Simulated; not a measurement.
A room-temperature photon detector needs heavy atoms to stop the photon, a gap wide enough for low dark current and narrow enough for many carriers.

CdTe serves as the reference. Photon energy 122 keV. Assumed: pair-creation energy 2.8 E_g + 0.6 eV (Klein's empirical rule), Fano factor 0.1, photoelectric stopping ∝ Z⁴ per atom, which holds roughly here since the photon lies above the K edge of every element up to Bi. The spin–orbit shift found at the semilocal level is added to the hybrid gap.

Where the numbers come from: HSE06 gap: HSE06 on the r²SCAN cell, no spin–orbit coupling; spin–orbit shift: r²SCAN, with minus without spin–orbit coupling; Z_eff: fourth root of the mean Z⁴ of the formula; volume per atom: r²SCAN, relaxed cell. The D4 dispersion term is added in values of the rows Se, MoSeS (P-3m1, hP6).

Runs started from generated or typed cells of the structure named: CuGaSe2; Se; CdTe. No claim is made that these are known or stable phases: MoSeS (P-3m1, hP6); Ta2O5 (Pmmn, oP14). Spin–orbit coupling is left out unless named.

| crystal | HSE06 gap (eV) | spin–orbit shift (eV) | Z_eff | V (Å³/atom) | measured gap (eV) |
|---|---|---|---|---|---|
| CuGaSe2 (chalcopyrite) | 1.35 | −0.03 | 32.2 | 21.82 | 1.67 |
| Se (trigonal Se type) | 1.67 | −0.02 | 34.0 | 27.51 | – |
| MoSeS (P-3m1, hP6) | 1.32 | 0.00 | 35.0 | 19.65 | – |
| Ta2O5 (Pmmn, oP14) | 3.85 | −0.01 | 53.4 | 13.81 | – |
| CdTe (zinc blende), reference | 1.51 | −0.26 | 50.1 | 35.25 | 1.63 |

Definitions used: gap = HSE06 + shift; w = 2.8 E_g + 0.6 eV; pairs = photon energy/w; width = 2.355 √(F w E); stopping per length ∝ Z_eff⁴/V.

Question: From the table, find gap estimate, pair energy, pairs, Fano-limited width and relative stopping for Se.

Answer: 
E_g = 1.67 + (−0.02) = 1.650 eV; w = 2.8 × 1.650 + 0.6 = 5.220 eV; pairs: 122000/5.220 = 23400; Fano-limited width: 2.355 × √(0.1 × 5.220 × 122000) = 594 eV; relative stopping: (34.0/50.1)⁴ × 35.25/27.51 = 0.27.

Question: Rank all rows by relative stopping, highest first.

Answer: The same steps for every row:

```tsv
crystal	gap estimate (eV)	pair energy (eV)	pairs	Fano-limited width (eV)	stopping (relative)
CuGaSe2 (chalcopyrite)	1.320	4.296	28400	539	0.28
Se (trigonal Se type)	1.650	5.220	23400	594	0.27
MoSeS (P-3m1, hP6)	1.320	4.296	28400	539	0.43
Ta2O5 (Pmmn, oP14)	3.840	11.352	10700	876	3.3
CdTe (zinc blende), reference	1.250	4.100	29800	527	1.00
```

By relative stopping (highest first): Ta2O5 (Pmmn, oP14) (3.3 ± 0.66), CdTe (1.00 ± 0.20), MoSeS (P-3m1, hP6) (0.43 ± 0.086), CuGaSe2 (0.28 ± 0.056) ≈ Se (0.27 ± 0.054). The ± follows from allowances picked for this note (volume per atom 1 %, 20 % for the model), carried to first order and added in quadrature, each row's own inputs moving alone; ≈ joins neighbours closer than their two ± added in quadrature. On this figure 1 of 4 candidates do clearly better than the reference.

Gap estimate, computed minus measured: CuGaSe2 −0.35 eV, CdTe −0.38 eV.

Only gap estimates over 1.2 eV were drawn, for low dark current. Only the photoelectric part is compared; Compton scattering adds to the stopping, most in the lighter rows, and below a K edge the order can change altogether. Trapping and ion migration, which decide whether charge is collected, are not computed. Where several phases of a formula are at hand, those over 0.1 eV/atom above the lowest were not drawn (by r²SCAN where it compared them, else by the largest value; a layered or molecular lowest phase counts only with a dispersion term); other phases could lie lower still. The rows are a sample and no shortlist: familiar crystals first, some related and some not, whatever their agreement with measurement; tables with many equal figures were not kept. Limits of the draw: gap of 1.2 to 4 eV, Z_eff over 30, shift under 0.8 eV; no phases known only at other temperatures or pressures; no unfamiliar magnets, and cubic perovskites only if shown or known to be stable. As a rule kept out of such tables: 4f compounds, open-shell compounds run without a Hubbard term, cells found unstable in the tests at hand, cells close to a higher symmetry, and runs set to a pressure or over 12 % in volume from the crystal's fullest run. A dash marks a value that is not given here.

A measured value of the kinds listed is shown where the reference table holds a checked lead value of that kind for the structure, not marked there as doubtful, approximate or recalled, whatever its agreement with ours; values from the Materials Project, the COD, web pages and sources after 2024 are not used, and direct gaps only where our runs find the gap direct. Measured values: CuGaSe2 gap (direct or pseudo-direct at Γ; temperature not stated), as given in Ghosh et al. 2024, arXiv:2401.16805. CdTe gap (direct; static lattice; a zero-point shift of 16 meV undone), as given in Miglio et al. 2020, arXiv:2011.12765. Differences from them hold thermal and zero-point effects unless the basis says static lattice.
